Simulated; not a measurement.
**AlH2(NH2) (AlNH₄): one molecule under many settings**

Aim: run AlH2(NH2) (AlNH₄) under a spread of inputs, and see what each costs and gives.

The runs use an electronic-structure code, Gaussian basis; the settings change from run to run.

### Step 1. The molecule

An earlier r2SCAN-D4 in a triple-zeta def2 set relaxation fixed the geometry.

6 atoms, charge 0, spin multiplicity 1.

Atoms are counted from 1 here; the program's logs count them from 0.

Bond lengths: Al1–H2 1.582 Å, Al1–H3 1.582 Å, Al1–N4 1.767 Å, N4–H5 1.009 Å, N4–H6 1.009 Å. Angles: H2–Al1–H3 124.4°, H2–Al1–N4 117.8°, H3–Al1–N4 117.8°, Al1–N4–H5 125.0°, Al1–N4–H6 125.0°, H5–N4–H6 110.0°.

As a file:

```
Al    0.41668    0.71856    0.00232
H     1.88874    0.71478    0.58298
H    -0.31869    2.00056   -0.56275
N    -0.46903   -0.81082   -0.00573
H    -1.41017   -0.93273   -0.34719
H    -0.10754   -1.69036    0.33037
```

### Step 2. wB97X/def2-SVPD

Options: coordinates scaled by 0.96, relativity set to none, the search for lower states set to off.

Input file in.yaml:

```yaml
crystal:
  periodic: [false, false, false]
  atoms:
    - {symbol: Al, position_ang: [0.400011, 0.689818, 0.002226]}
    - {symbol: H, position_ang: [1.813192, 0.686190, 0.559656]}
    - {symbol: H, position_ang: [-0.305944, 1.920539, -0.540236]}
    - {symbol: N, position_ang: [-0.450266, -0.778391, -0.005499]}
    - {symbol: H, position_ang: [-1.353759, -0.895420, -0.333301]}
    - {symbol: H, position_ang: [-0.103234, -1.622746, 0.317155]}
basis:
  gaussian: {orbitals: def2-SVPD}
hamiltonian: {xc: {name: wB97X}, pseudopotentials: {relativity: none}}
scf: {lower_state_search: off}
```

Started as:

```
$ dft run in.yaml --threads 4 --pin off --events-out ev --progress --plain --max-ram 3916MiB
```

The program printed:

```text
Functional definition: wB97X
  name "wB97X"
  cite "Chai & Head-Gordon, J. Chem. Phys. 128, 084106 (2008) doi:10.1063/1.2834918"
  cite "Becke, J. Chem. Phys. 107, 8554 (1997) doi:10.1063/1.475007"
  parameter omega = 0.3/bohr
  parameter cx = 0.157706
  parameter cx1 = 0.726479
  parameter cx2 = 1.04760
  parameter cx3 = -5.70635
  parameter cx4 = 13.2794
  parameter css1 = -4.33879
  parameter css2 = 18.2308
  parameter css3 = -31.7430
  parameter css4 = 17.2901
  parameter cos1 = 2.37031
  parameter cos2 = -11.3995
  parameter cos3 = 6.58405
  parameter cos4 = -3.78132
  # The coefficients of nought are those of the uniform gas.
  exchange = spin_sum(e_x_unif_sr(omega)*poly(b97_u_x, 1 - cx, cx1, cx2, cx3, cx4)) + cx*exact_x_sr(omega)
      + exact_x_lr(omega)
  correlation = spin_sum(e_c_pw_same_spin*poly(b97_u_same, 1, css1, css2, css3, css4))
      + integral(e_c_pw_opposite_spin*poly(b97_u_opposite, 1, cos1, cos2, cos3, cos4))
these checks for a lower state are left out or cut short: stability, starts, cluster_reference, orbital_swaps, neighbouring_geometries, increment
669 factors; their error is unknown
299 factors; integrals over basis functions are off by at most 1.2e-5 eV
mean field evaluation 1: about -8144.3822 eV, gradient 4.7e1 eV
mean field evaluation 2: about -8144.3533 eV, gradient 4.7e1 eV
mean field evaluation 4: about -8148.8039 eV, gradient 3.7e-1 eV
mean field evaluation 8: about -8148.8229 eV, gradient 3.2e-3 eV
mean field -8148.82285577 eV, -299.4637164789 hartree, gradient 5.4e-6 eV, S^2 0.000000; 0 other end points of the search recorded, 0 dependent functions left out
reference -8148.82281674 eV, -299.4637150446 hartree; 12, 12 occupied and 64, 64 virtual orbitals, 669 factors
Total energy: -8148.82281674 eV, -299.4637150446 hartree
Checks for a lower state left out: stability, starts, cluster_reference, orbital_swaps, neighbouring_geometries, increment
```

It took 0.6 s on 4 threads of Arm Neoverse V2, shared host.

### Step 3. wB97/6-31++G**

This run has unrestricted orbitals, relativity set to scalar.

Input file in.yaml:

```yaml
crystal:
  periodic: [false, false, false]
  atoms:
    - {symbol: Al, position_ang: [0.416678, 0.718561, 0.002319]}
    - {symbol: H, position_ang: [1.888741, 0.714781, 0.582975]}
    - {symbol: H, position_ang: [-0.318692, 2.000561, -0.562746]}
    - {symbol: N, position_ang: [-0.469027, -0.810824, -0.005728]}
    - {symbol: H, position_ang: [-1.410166, -0.932729, -0.347189]}
    - {symbol: H, position_ang: [-0.107536, -1.690360, 0.330370]}
basis:
  gaussian: {orbitals: "6-31++G**"}
magnetization: {spin_polarized: true, initial_magnetization: 0}
hamiltonian: {xc: {name: wB97}, pseudopotentials: {relativity: scalar}}
scf: {omitted_lower_state_checks: [starts]}
output: {forces: true}
```

The command is unchanged.

The program printed:

```text
Functional definition: wB97
  name "wB97"
  cite "Chai & Head-Gordon, J. Chem. Phys. 128, 084106 (2008) doi:10.1063/1.2834918"
  cite "Becke, J. Chem. Phys. 107, 8554 (1997) doi:10.1063/1.475007"
  parameter omega = 0.4/bohr
  parameter cx1 = 1.13116
  parameter cx2 = -2.74915
  parameter cx3 = 12.0900
  parameter cx4 = -5.71642
  parameter css1 = -2.55352
  parameter css2 = 11.8926
  parameter css3 = -26.9452
  parameter css4 = 17.0927
  parameter cos1 = 3.99051
  parameter cos2 = -17.0066
  parameter cos3 = 1.07292
  parameter cos4 = 8.88211
  # The coefficients of nought are those of the uniform gas.
  exchange = spin_sum(e_x_unif_sr(omega)*poly(b97_u_x, 1, cx1, cx2, cx3, cx4)) + exact_x_lr(omega)
  correlation = spin_sum(e_c_pw_same_spin*poly(b97_u_same, 1, css1, css2, css3, css4))
      + integral(e_c_pw_opposite_spin*poly(b97_u_opposite, 1, cos1, cos2, cos3, cos4))
these checks for a lower state are left out or cut short: starts
681 factors; their error is unknown
255 factors; integrals over basis functions are off by at most 2.3e-5 eV
mean field evaluation 1: about -8158.0551 eV, gradient 3.7e1 eV
mean field evaluation 2: about -8157.8260 eV, gradient 3.7e1 eV
mean field evaluation 4: about -8163.4399 eV, gradient 2.6e-1 eV
mean field evaluation 8: about -8163.3998 eV, gradient 1.1e-1 eV
mean field -8163.39984955 eV, -299.9994111197 hartree, gradient 6.5e-5 eV, S^2 0.000000; 0 other end points of the search recorded, 0 dependent functions left out
the calculation of the forces begins
reference -8163.39983141 eV, -299.9994104530 hartree; 12, 12 occupied and 54, 54 virtual orbitals, 681 factors
Total energy: -8163.39983141 eV, -299.9994104530 hartree
Relativity: scalar
Atom 0 at     0.416678     0.718561     0.002319 Å, force     0.195576     0.344881     0.018178 eV/Å
Atom 1 at     1.888741     0.714781     0.582975 Å, force    -0.009974     0.007236    -0.011623 eV/Å
Atom 2 at    -0.318692     2.000561    -0.562746 Å, force     0.013522    -0.006463    -0.000117 eV/Å
Atom 3 at    -0.469027    -0.810824    -0.005728 Å, force    -0.135765    -0.235911    -0.004736 eV/Å
Atom 4 at    -1.410166    -0.932729    -0.347189 Å, force    -0.110283    -0.009369    -0.041097 eV/Å
Atom 5 at    -0.107536    -1.690360     0.330370 Å, force     0.046923    -0.100375     0.039396 eV/Å
Dipole moment:    -0.107794    -0.188026    -0.003906 e Å
Checks for a lower state left out: starts
```

Run time: 1.9 s. Hardware: 4 threads of Arm Neoverse V2, shared host.

Largest force 0.397 eV/Å, dipole 1.04 D, ⟨S²⟩ 0.000.

### Step 4. HSE06/6-31G

This run has high accuracy.

Edit in.yaml of step 3 so:

```diff
@@ -10,5 +10,5 @@
 basis:
-  gaussian: {orbitals: "6-31++G**"}
-magnetization: {spin_polarized: true, initial_magnetization: 0}
-hamiltonian: {xc: {name: wB97}, pseudopotentials: {relativity: scalar}}
+  gaussian: {orbitals: 6-31G}
+hamiltonian: {xc: {name: HSE06}}
+accuracy: high
 scf: {omitted_lower_state_checks: [starts]}
```

Launched as before.

The program printed:

```text
Functional definition: HSE06
  name "HSE06"
  cite "Heyd, Scuseria & Ernzerhof, J. Chem. Phys. 118, 8207 (2003) doi:10.1063/1.1564060"
  cite "Krukau, Vydrov, Izmaylov & Scuseria, J. Chem. Phys. 125, 224106 (2006) doi:10.1063/1.2404663"
  cite "Heyd & Scuseria, J. Chem. Phys. 120, 7274 (2004) doi:10.1063/1.1668634"
  cite "Ernzerhof & Perdew, J. Chem. Phys. 109, 3313 (1998) doi:10.1063/1.476928"
  cite "Perdew, Burke & Ernzerhof, Phys. Rev. Lett. 77, 3865 (1996) doi:10.1103/PhysRevLett.77.3865"
  parent pbe
  parameter a = 0.25
  parameter omega = 0.11/bohr
  # The whole range is PBE's own exchange, as in plane waves. The composition of these papers is wPBEh.
  exchange = pbe_x - a*pbe_x_sr(omega) + a*exact_x_sr(omega)
  correlation = pbe_c
these checks for a lower state are left out or cut short: starts
740 factors; integrals over basis functions are off by at most 3.8e-9 eV
93 factors; integrals over basis functions are off by at most 1.1e-9 eV
mean field evaluation 1: about -8139.8035 eV, gradient 5.4e1 eV
mean field evaluation 2: about -8116.1518 eV, gradient 9.9e1 eV
mean field evaluation 4: about -8145.9567 eV, gradient 1.2e0 eV
mean field evaluation 8: about -8145.9588 eV, gradient 3.4e-3 eV
mean field evaluation 16: about -8145.9588 eV, gradient 5.0e-9 eV
mean field -8145.95884834 eV, -299.3584661472 hartree, gradient 4.9e-9 eV, S^2 0.000000; 0 other end points of the search recorded, 0 dependent functions left out
the calculation of the forces begins
reference -8145.95885225 eV, -299.3584662910 hartree; 12, 12 occupied and 18, 18 virtual orbitals, 740 factors
Total energy: -8145.95885225 eV, -299.3584662910 hartree
Atom 0 at     0.416678     0.718561     0.002319 Å, force     0.172281     0.302433     0.014765 eV/Å
Atom 1 at     1.888741     0.714781     0.582975 Å, force     0.292531    -0.023524     0.114933 eV/Å
Atom 2 at    -0.318692     2.000561    -0.562746 Å, force    -0.163893     0.242505    -0.122784 eV/Å
Atom 3 at    -0.469027    -0.810824    -0.005728 Å, force    -0.322858    -0.559461    -0.006436 eV/Å
Atom 4 at    -1.410166    -0.932729    -0.347189 Å, force    -0.126568     0.098874    -0.071080 eV/Å
Atom 5 at    -0.107536    -1.690360     0.330370 Å, force     0.148507    -0.060827     0.070602 eV/Å
Dipole moment:    -0.150523    -0.261718    -0.004145 e Å
Checks for a lower state left out: starts
```

Wall time 0.75 s (4 threads of Arm Neoverse V2, shared host).

Largest force 0.646 eV/Å, dipole 1.45 D.

### Step 5. BHLYP/def2-mTZVPP

Set apart from the defaults: D3(BJ) with three-body dispersion.

Edit in.yaml of step 4 so:

```diff
@@ -10,6 +10,4 @@
 basis:
-  gaussian: {orbitals: 6-31G}
-hamiltonian: {xc: {name: HSE06}}
-accuracy: high
+  gaussian: {orbitals: def2-mTZVPP}
+hamiltonian: {xc: {name: BHLYP}, dispersion: d3bjatm}
 scf: {omitted_lower_state_checks: [starts]}
-output: {forces: true}
```

The command is unchanged.

The program printed:

```text
Functional definition: BHLYP
  name "BHLYP"
  cite "Becke, J. Chem. Phys. 98, 1372 (1993) doi:10.1063/1.464304"
  cite "Becke, Phys. Rev. A 38, 3098 (1988) doi:10.1103/PhysRevA.38.3098"
  cite "Lee, Yang & Parr, Phys. Rev. B 37, 785 (1988) doi:10.1103/PhysRevB.37.785"
  parameter a = 0.5
  exchange = (1 - a)*b88_x + a*exact_x
  correlation = lyp_c
these checks for a lower state are left out or cut short: starts
681 factors; their error is unknown
mean field evaluation 1: about -8147.6436 eV, gradient 5.0e1 eV
mean field evaluation 2: about -8144.4071 eV, gradient 6.0e1 eV
mean field evaluation 4: about -8152.3742 eV, gradient 4.7e-1 eV
mean field evaluation 8: about -8152.4964 eV, gradient 1.1e-1 eV
mean field -8152.49638870 eV, -299.5987163242 hartree, gradient 5.1e-5 eV, S^2 0.000000; 0 other end points of the search recorded, 0 dependent functions left out
reference -8152.49654281 eV, -299.5987219876 hartree; 12, 12 occupied and 54, 54 virtual orbitals, 681 factors
Total energy: -8152.59562848 eV, -299.6023633187 hartree
Checks for a lower state left out: starts
```

Wall time 0.35 s (4 threads of Arm Neoverse V2, shared host).

### Step 6. All runs side by side

```tsv
level	charge	multiplicity	geometry	functions	energy (eV)	time
wB97X/def2-SVPD	0	1	scaled	76	-8148.823	0.6 s
wB97/6-31++G**	0	1	relaxed	66	-8163.400	1.9 s
HSE06/6-31G	0	1	relaxed	30	-8145.959	0.75 s
BHLYP/def2-mTZVPP	0	1	relaxed	66	-8152.596	0.35 s
```

### Step 7. What came out

| quantity | value |
| --- | --- |
| runs | 4 |
| quickest | BHLYP/def2-mTZVPP, 0.35 s |
| slowest | wB97/6-31++G**, 1.9 s |
| spread of total energies, same state and geometry | 17.4 eV |
| dipole, same state and geometry | 1.04 to 1.45 D |

What this shows: wB97/6-31++G** took 5 times as long as BHLYP/def2-mTZVPP. The jobs differ in tasks and options as well as level. The totals spread over 17 eV; they can't be compared across methods or bases. Some of these runs are scalar-relativistic and others not, which shifts the totals of all-electron atoms past neon by several eV an atom and more; core potentials, where a basis has them, take the core out of the total altogether. At the r2SCAN-D4/def2-TZVP geometry and in the same state, the sound runs without point charges leave forces up to 0.65 eV/Å (HSE06/6-31G).
